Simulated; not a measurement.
**N2H+ (singlet): correlated methods under varied settings**

What do other methods and options give for N2H+ (singlet) at this geometry, and how long do they take?

Program: an electronic-structure code, Gaussian basis. Level of theory: the settings change from run to run. These are calculated values, not measurements.

13 further runs of the same task are left out: 1 for a mislabelled method, 4 that didn't finish, 8 set aside as unsound or not needed.

### 1 The geometry

The geometry is a PBE0/def2-TZVP stationary point (not a proven minimum) of the parent state, kept for this charge and spin.

3 atoms, charge 1, spin multiplicity 1.

Atoms are counted from 1 here; the program's logs count them from 0.

Bond lengths: N1–N2 1.165 Å, N1–H3 1.057 Å. Angles: N2–N1–H3 117.5°.

### 2 NEVPT4(SD)(10,5)/STO-3G

Input file in.yaml:

```yaml
crystal:
  periodic: [false, false, false]
  atoms:
    - {symbol: N, position_ang: [0.000000, -0.129220, 0.530635]}
    - {symbol: N, position_ang: [0.000000, 0.078417, -0.615382]}
    - {symbol: H, position_ang: [0.000000, 0.705987, 1.177680]}
basis:
  gaussian: {orbitals: STO-3G}
total_charge: 1
correlation: {method: fic_nevpt4_sd, electrons: valence, active_space: {window: {electrons: 10, orbitals: 5}}}
accuracy: high
```

Run with:

```sh
$ dft run in.yaml --threads 1 --pin off --events-out ev --progress --plain --max-ram 2393MiB
```

Standard output:

```text
Functional definition: HF
  name "HF"
  cite "Fock, Z. Phys. 61, 126 (1930) doi:10.1007/BF01340294"
  parent pbe
  exchange = exact_x
  correlation = 0
168 factors; integrals over basis functions are off by at most 1.2e-8 eV
mean field evaluation 1: about -2930.0874 eV, gradient 4.4e0 eV
mean field evaluation 2: about -2930.0945 eV, gradient 4.3e0 eV
mean field evaluation 4: about -2930.1876 eV, gradient 1.1e0 eV
mean field evaluation 8: about -2930.1950 eV, gradient 5.0e-3 eV
mean field -2930.19497336 eV, -107.6826791134 hartree, gradient 3.0e-8 eV, S^2 0.000000; 0 other end points of the search recorded, 0 dependent functions left out; unrestricted orbitals would lower it
reference -2930.19497336 eV, -107.6826791134 hartree; 7, 7 occupied and 4, 4 virtual orbitals, 168 factors
state -2930.19497336 eV, -107.6826791134 hartree
state -2930.19497336 eV, -107.6826791134 hartree; corrected -2934.93277441 eV, -107.8567900907 hartree
Total energy: -2934.93277441 eV, -107.8567900907 hartree
```

It took 0.27 s on 1 thread of Arm Neoverse V1, shared host.

From the report: 1 determinant; active occupations 2.00, 2.00, 2.00, 2.00, 2.00.

### 3 CASSCF(4,3)/cc-pVDZ

Input file in.yaml:

```yaml
crystal:
  periodic: [false, false, false]
  atoms:
    - {symbol: N, position_ang: [0.000000, -0.129220, 0.530635]}
    - {symbol: N, position_ang: [0.000000, 0.078417, -0.615382]}
    - {symbol: H, position_ang: [0.000000, 0.705987, 1.177680]}
basis:
  gaussian: {orbitals: cc-pVDZ, point_charges: [{charge: 0.50, position_ang: [4.061, -0.523, 0.442]}]}
total_charge: 1
correlation: {active_space: {window: {electrons: 4, orbitals: 3}, states: [{multiplicity: 1, weights: [1, 1]}], root: 1}}
```

The command is unchanged.

Standard output:

```text
Functional definition: HF
  name "HF"
  cite "Fock, Z. Phys. 61, 126 (1930) doi:10.1007/BF01340294"
  parent pbe
  exchange = exact_x
  correlation = 0
599 factors; integrals over basis functions are off by at most 1.4e-7 eV
mean field evaluation 1: about -2966.1137 eV, gradient 1.8e1 eV
mean field evaluation 2: about -2966.1172 eV, gradient 1.8e1 eV
mean field evaluation 4: about -2966.8969 eV, gradient 4.4e0 eV
mean field evaluation 8: about -2966.9544 eV, gradient 2.4e-1 eV
mean field -2966.95563413 eV, -109.0336084793 hartree, gradient 1.7e-6 eV, S^2 0.000000; 0 other end points of the search recorded, 0 dependent functions left out
reference -2966.95563413 eV, -109.0336084793 hartree; 7, 7 occupied and 26, 26 virtual orbitals, 599 factors
state -2967.79790805 eV, -109.0645614752 hartree
state -2961.62904223 eV, -108.8378598377 hartree
Total energy: -2961.62904223 eV, -108.8378598377 hartree
```

Wall time 0.3 s (1 thread of Arm Neoverse V1, shared host).

From the report: 9 determinants; active occupations (of the averaged states) 1.94, 1.50, 0.56.

### 4 MRCISD+Q(relaxed)(10,6)/STO-3G

Input file in.yaml:

```yaml
crystal:
  periodic: [false, false, false]
  atoms:
    - {symbol: N, position_ang: [0.000000, -0.129220, 0.530635]}
    - {symbol: N, position_ang: [0.000000, 0.078417, -0.615382]}
    - {symbol: H, position_ang: [0.000000, 0.705987, 1.177680]}
basis:
  gaussian: {orbitals: STO-3G, point_charges: [{charge: 0.50, position_ang: [3.391, 0.321, 0.810]}]}
total_charge: 1
correlation: {method: fic_mrcisd_q_relaxed, electrons: outside_noble_gas, active_space: {window: {electrons: 10, orbitals: 6}}}
```

Launched as before.

Standard output (excerpt; [...] marks lines left out):

```text
Functional definition: HF
  name "HF"
  cite "Fock, Z. Phys. 61, 126 (1930) doi:10.1007/BF01340294"
  parent pbe
[...]
146 factors; integrals over basis functions are off by at most 2.7e-5 eV
[...]
mean field -2928.13745828 eV, -107.6070668288 hartree, gradient 1.8e-6 eV, S^2 0.000000; 0 other end points of the search recorded, 0 dependent functions left out; unrestricted orbitals would lower it
reference -2928.13745828 eV, -107.6070668288 hartree; 7, 7 occupied and 4, 4 virtual orbitals, 146 factors
state -2929.49825395 eV, -107.6570751475 hartree
contracted CI cycle   1: correlation 0.00000000 eV, 0.0000000000 hartree, residual 1.40e1 eV
contracted CI cycle   2: correlation -3.08888121 eV, -0.1135142907 hartree, residual 4.08e0 eV
contracted CI cycle   3: correlation -3.46148406 eV, -0.1272071928 hartree, residual 1.74e0 eV
contracted CI cycle   4: correlation -3.55122060 eV, -0.1305049499 hartree, residual 9.28e-1 eV
contracted CI cycle   5: correlation -3.56767331 eV, -0.1311095759 hartree, residual 4.42e-1 eV
contracted CI cycle   6: correlation -3.57172271 eV, -0.1312583886 hartree, residual 1.97e-1 eV
contracted CI cycle   7: correlation -3.57249813 eV, -0.1312868847 hartree, residual 7.64e-2 eV
contracted CI cycle   8: correlation -3.57262207 eV, -0.1312914394 hartree, residual 3.05e-2 eV
contracted CI cycle   9: correlation -3.57263938 eV, -0.1312920758 hartree, residual 1.48e-2 eV
contracted CI cycle  10: correlation -3.57264419 eV, -0.1312922523 hartree, residual 5.86e-3 eV
contracted CI cycle  11: correlation -3.57264500 eV, -0.1312922823 hartree, residual 2.74e-3 eV
contracted CI cycle  12: correlation -3.57264517 eV, -0.1312922884 hartree, residual 1.19e-3 eV
state -2929.49825395 eV, -107.6570751475 hartree; corrected -2933.39351823 eV, -107.8002234694 hartree
Total energy: -2933.39351823 eV, -107.8002234694 hartree
```

It took 0.33 s on 1 thread of Arm Neoverse V1, shared host.

From the report: 36 determinants; active occupations 2.00, 2.00, 2.00, 1.99, 1.90, 0.11.

### 5 HF/aug-cc-pVDZ

Input file in.yaml:

```yaml
crystal:
  periodic: [false, false, false]
  atoms:
    - {symbol: N, position_ang: [0.000000, -0.129220, 0.530635]}
    - {symbol: N, position_ang: [0.000000, 0.078417, -0.615382]}
    - {symbol: H, position_ang: [0.000000, 0.705987, 1.177680]}
basis:
  gaussian: {orbitals: aug-cc-pVDZ}
total_charge: 1
magnetization: {spin_polarized: true, initial_magnetization: 0}
hamiltonian: {xc: hf}
accuracy: high
output: {orbitals: {seedname: orbitals}}
```

Launched as before.

Standard output:

```text
Functional definition: HF
  name "HF"
  cite "Fock, Z. Phys. 61, 126 (1930) doi:10.1007/BF01340294"
  parent pbe
  exchange = exact_x
  correlation = 0
1047 factors; integrals over basis functions are off by at most 3.1e-9 eV
mean field evaluation 1: about -2967.6919 eV, gradient 1.5e1 eV
mean field evaluation 2: about -2967.6891 eV, gradient 1.5e1 eV
mean field evaluation 4: about -2968.7259 eV, gradient 3.5e0 eV
mean field evaluation 8: about -2968.7963 eV, gradient 2.0e-3 eV
mean field evaluation 16: about -2968.8529 eV, gradient 1.1e0 eV
mean field evaluation 32: about -2968.7952 eV, gradient 4.1e-1 eV
mean field evaluation 64: about -2968.7795 eV, gradient 8.3e-1 eV
mean field -2968.88157384 eV, -109.1043854582 hartree, gradient 2.6e-8 eV, S^2 0.409749; 2 other end points of the search recorded, 0 dependent functions left out
reference -2968.88157384 eV, -109.1043854582 hartree; 7, 7 occupied and 48, 48 virtual orbitals, 1047 factors
Total energy: -2968.88157384 eV, -109.1043854582 hartree
```

Wall time 1.1 s (1 thread of Arm Neoverse V1, shared host).

From the report: ⟨S²⟩ of the determinant 0.410 (pure singlet: 0.00).

### 6 NEVPT2(2,2)/STO-3G

Input file in.yaml:

```yaml
crystal:
  periodic: [false, false, false]
  atoms:
    - {symbol: N, position_ang: [0.000000, -0.129220, 0.530635]}
    - {symbol: N, position_ang: [0.000000, 0.078417, -0.615382]}
    - {symbol: H, position_ang: [0.000000, 0.705987, 1.177680]}
basis:
  gaussian: {orbitals: STO-3G}
total_charge: 1
hamiltonian: {pseudopotentials: {relativity: none}}
correlation: {method: sc_nevpt2, electrons: valence, active_space: {window: {electrons: 2, orbitals: 2}}}
```

The command is unchanged.

Standard output:

```text
Functional definition: HF
  name "HF"
  cite "Fock, Z. Phys. 61, 126 (1930) doi:10.1007/BF01340294"
  parent pbe
  exchange = exact_x
  correlation = 0
146 factors; integrals over basis functions are off by at most 2.7e-5 eV
mean field evaluation 1: about -2930.0874 eV, gradient 4.4e0 eV
mean field evaluation 2: about -2930.0945 eV, gradient 4.3e0 eV
mean field evaluation 4: about -2930.1876 eV, gradient 1.1e0 eV
mean field evaluation 8: about -2930.1949 eV, gradient 5.0e-3 eV
mean field -2930.19494485 eV, -107.6826780657 hartree, gradient 1.3e-6 eV, S^2 0.000000; 0 other end points of the search recorded, 0 dependent functions left out; unrestricted orbitals would lower it
reference -2930.19494485 eV, -107.6826780657 hartree; 7, 7 occupied and 4, 4 virtual orbitals, 146 factors
state -2931.42610548 eV, -107.7279223845 hartree
state -2931.42610548 eV, -107.7279223845 hartree; corrected -2934.85158939 eV, -107.8538065962 hartree
Total energy: -2934.85158939 eV, -107.8538065962 hartree
```

Run time: 0.12 s. Hardware: 1 thread of Arm Neoverse V1, shared host.

From the report: 4 determinants; active occupations 1.89, 0.11.

### 7 NEVPT2(8,5)/STO-3G

in.yaml, as its differences from that of step 6:

```diff
@@ -9,3 +9,2 @@
 total_charge: 1
-hamiltonian: {pseudopotentials: {relativity: none}}
-correlation: {method: sc_nevpt2, electrons: valence, active_space: {window: {electrons: 2, orbitals: 2}}}
+correlation: {method: sc_nevpt2, electrons: valence, active_space: {window: {electrons: 8, orbitals: 5}}}
```

Launched as before.

Standard output:

```text
Functional definition: HF
  name "HF"
  cite "Fock, Z. Phys. 61, 126 (1930) doi:10.1007/BF01340294"
  parent pbe
  exchange = exact_x
  correlation = 0
146 factors; integrals over basis functions are off by at most 2.7e-5 eV
mean field evaluation 1: about -2930.0874 eV, gradient 4.4e0 eV
mean field evaluation 2: about -2930.0945 eV, gradient 4.3e0 eV
mean field evaluation 4: about -2930.1876 eV, gradient 1.1e0 eV
mean field evaluation 8: about -2930.1949 eV, gradient 5.0e-3 eV
mean field -2930.19494485 eV, -107.6826780657 hartree, gradient 1.3e-6 eV, S^2 0.000000; 0 other end points of the search recorded, 0 dependent functions left out; unrestricted orbitals would lower it
reference -2930.19494485 eV, -107.6826780657 hartree; 7, 7 occupied and 4, 4 virtual orbitals, 146 factors
state -2931.54485322 eV, -107.7322862833 hartree
state -2931.54485322 eV, -107.7322862833 hartree; corrected -2934.54702547 eV, -107.8426140785 hartree
Total energy: -2934.54702547 eV, -107.8426140785 hartree
```

It took 0.18 s on 1 thread of Arm Neoverse V1, shared host.

From the report: 25 determinants; active occupations 2.00, 2.00, 1.99, 1.90, 0.11.

### 8 MP2 on RHF/cc-pVDZ

in.yaml, as its differences from that of step 7:

```diff
@@ -7,4 +7,6 @@
 basis:
-  gaussian: {orbitals: STO-3G}
+  gaussian: {orbitals: cc-pVDZ}
 total_charge: 1
-correlation: {method: sc_nevpt2, electrons: valence, active_space: {window: {electrons: 8, orbitals: 5}}}
+magnetization: {spin_polarized: false}
+correlation: {method: mp2, electrons: outside_noble_gas}
+output: {forces: true}
```

Same command.

Standard output (excerpt; [...] marks lines left out):

```text
Functional definition: HF
  name "HF"
  cite "Fock, Z. Phys. 61, 126 (1930) doi:10.1007/BF01340294"
  parent pbe
[...]
319 factors; integrals over basis functions are off by at most 1.6e-3 eV
[...]
mean field -2968.64449643 eV, -109.0956730242 hartree, gradient 3.3e-6 eV, S^2 0.000000; 0 other end points of the search recorded, 0 dependent functions left out; unrestricted orbitals would lower it
[...]
2 core orbitals not correlated: weight in the atoms' cores, before any rotation towards them, 1.000 or more for the frozen orbitals, at most 0.000 for the correlated occupied ones
reference -2968.64449643 eV, -109.0956730242 hartree; 5, 5 occupied and 26, 26 virtual orbitals, 319 factors
second order -8.91058407 eV of doubles, -0.00000000 eV of singles
[...]
Total energy: -2977.55508050 eV, -109.4231309489 hartree
Atom 0 at     0.000000    -0.129220     0.530635 Å, force    -0.000000     2.937902    -5.299549 eV/Å
Atom 1 at     0.000000     0.078417    -0.615382 Å, force     0.000000    -2.265356     3.609562 eV/Å
Atom 2 at     0.000000     0.705987     1.177680 Å, force    -0.000000    -0.672546     1.689988 eV/Å
Dipole moment:     0.000000     0.268469     0.457944 e Å
```

It took 0.21 s on 1 thread of Arm Neoverse V1, shared host.

### 9 CCSDT(Q)/B on RHF/cc-pVDZ

in.yaml, as its differences from that of step 8:

```diff
@@ -10,3 +10,3 @@
 magnetization: {spin_polarized: false}
-correlation: {method: mp2, electrons: outside_noble_gas}
-output: {forces: true}
+correlation: {method: ccsdt_q_b, electrons: outside_noble_gas, diis_vectors: 2}
+accuracy: high
```

Launched as before.

Standard output (excerpt; [...] marks lines left out):

```text
Functional definition: HF
  name "HF"
  cite "Fock, Z. Phys. 61, 126 (1930) doi:10.1007/BF01340294"
  parent pbe
[...]
680 factors; integrals over basis functions are off by at most 2.9e-9 eV
[...]
mean field -2968.64452393 eV, -109.0956740348 hartree, gradient 2.3e-8 eV, S^2 0.000000; 0 other end points of the search recorded, 0 dependent functions left out; unrestricted orbitals would lower it
2 core orbitals not correlated: weight in the atoms' cores, before any rotation towards them, 1.000 or more for the frozen orbitals, at most 0.000 for the correlated occupied ones
reference -2968.64452393 eV, -109.0956740348 hartree; 5, 5 occupied and 26, 26 virtual orbitals, 680 factors
second order -8.91058632 eV of doubles, -0.00000000 eV of singles
cycle   1  -8.46775130 eV  change    4.4e-1 eV  update   1.3e-1
[...]
cycle  32  -9.50666013 eV  change   9.2e-11 eV  update  2.2e-10
perturbative correction -0.05816254 eV, -0.0021374341 hartree
Total energy: -2978.20934660 eV, -109.4471747847 hartree
```

Wall time 5 s (1 thread of Arm Neoverse V1, shared host).

From the report: correlation -9.5648 eV; T1 0.029; largest double amplitude 0.14.

### 10 HF/6-31++G**

in.yaml, as its differences from that of step 9:

```diff
@@ -7,6 +7,6 @@
 basis:
-  gaussian: {orbitals: cc-pVDZ}
+  gaussian: {orbitals: "6-31++G**"}
 total_charge: 1
 magnetization: {spin_polarized: false}
-correlation: {method: ccsdt_q_b, electrons: outside_noble_gas, diis_vectors: 2}
-accuracy: high
+hamiltonian: {xc: hf}
+output: {forces: true, orbitals: {seedname: orbitals}}
```

The command is unchanged.

Standard output (excerpt; [...] marks lines left out):

```text
Functional definition: HF
  name "HF"
  cite "Fock, Z. Phys. 61, 126 (1930) doi:10.1007/BF01340294"
  parent pbe
[...]
409 factors; integrals over basis functions are off by at most 7.5e-4 eV
[...]
mean field -2968.35451933 eV, -109.0850165623 hartree, gradient 1.8e-5 eV, S^2 0.000000; 0 other end points of the search recorded, 0 dependent functions left out
[...]
reference -2968.35451933 eV, -109.0850165623 hartree; 7, 7 occupied and 37, 37 virtual orbitals, 409 factors
Total energy: -2968.35451933 eV, -109.0850165623 hartree
Atom 0 at     0.000000    -0.129220     0.530635 Å, force     0.000000     3.819066   -10.603056 eV/Å
Atom 1 at     0.000000     0.078417    -0.615382 Å, force    -0.000000    -2.856749     9.886589 eV/Å
Atom 2 at     0.000000     0.705987     1.177680 Å, force     0.000000    -0.962317     0.716467 eV/Å
Dipole moment:    -0.000000     0.338710     0.382347 e Å
```

It took 0.21 s on 1 thread of Arm Neoverse V1, shared host.

### 11 The runs in one table

```tsv
level	correlated	functions	energy (eV)	time
NEVPT4(SD)(10,5)/STO-3G	valence	11	-2934.9328	0.27 s
CASSCF(4,3)/cc-pVDZ (excited root 1 of an average, beside a point charge)		33	-2961.6290	0.3 s
MRCISD+Q(relaxed)(10,6)/STO-3G (beside a point charge)	outside noble gas	11	-2933.3935	0.33 s
HF/aug-cc-pVDZ		55	-2968.8816	1.1 s
NEVPT2(2,2)/STO-3G	valence	11	-2934.8516	0.12 s
NEVPT2(8,5)/STO-3G	valence	11	-2934.5470	0.18 s
MP2 on RHF/cc-pVDZ	outside noble gas	33	-2977.5551	0.21 s
CCSDT(Q)/B on RHF/cc-pVDZ	outside noble gas	33	-2978.2093	5 s
HF/6-31++G**		44	-2968.3545	0.21 s
```

### 12 What came out

```
quantity                           value
    runs                               9
quickest      NEVPT2(2,2)/STO-3G, 0.12 s
 slowest  CCSDT(Q)/B on RHF/cc-pVDZ, 5 s
```

**Reading.** Total energies in different bases, with other cores or another treatment of relativity can't be set against each other. CCSDT(Q)/B on RHF/cc-pVDZ took 42 times as long as NEVPT2(2,2)/STO-3G; the jobs differ in more than the method.
